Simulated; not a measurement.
According to the unnamed program at the PBEsol level (PAW), Na in the bcc (W type) structure (Im-3m) relaxes to a = 4.171 Å.

Electronic character: metallic (no gap).

Measured, for comparison: a (Å) 4.214 [static lattice; 0 K; as given in Daniel Mejia-Rodriguez, S. B. Trickey, Physical review. B. (2018), arXiv:1807.09216] against 4.171. The calculation is for a static lattice.

Symmetry was held in the PBEsol relaxation.

Potentials: the later of the program's two PAW sets.
